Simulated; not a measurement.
Fe₃Pt (Cu3Au type, Pm-3m), r²SCAN (plane waves, PAW), all energies at zero smearing, with the estimated change up to a 700 eV cutoff added, with one set of potentials and settings (totals compare only within such a set). Cell of 4 atoms (3 Fe, 1 Pt): -25995.097 eV.

| element | reference phase | E (eV/atom) |
|---|---|---|
| Fe | Im-3m, 1 atoms in the cell, spin-polarised | -4485.8961 |
| Pt | Fm-3m, 1 atoms in the cell | -12536.7848 |

Formation energy per atom, worked out: (-25995.097 − 3×(-4485.8961) − 1×(-12536.7848))/4 = -0.156 eV/atom (-15 kJ per mol of atoms), at 0 K, without zero-point energy or fitted corrections.

Measured, for comparison: ΔH_f (eV/atom) -0.10 [room temperature; 298 K; as given in Amanda Wang, Ryan Kingsbury, Matthew McDermott et al., Scientific Reports (2021), doi:10.1038/s41598-021-94550-5] against -0.16. The calculation is for a static lattice.

The workflow started from an entry of the Crystallography Open Database (COD), which files this formula under 2 space groups. Its standing as an ambient phase is unchecked. The cell was relaxed with r²SCAN under the symmetry of its start; its stability against distortions is not shown here. The final state is ferromagnetic, chosen from 4 collinear starts compared on coarse meshes (ties went to the first, and starts can fall back to one state), not a proven ground state. Other orbital occupations within this spin state were not tried. The references are the lowest solids computed at this level, not always the standard phases. Spin–orbit coupling is left out wherever it is not named.

Potentials: the later of the program's two PAW sets.
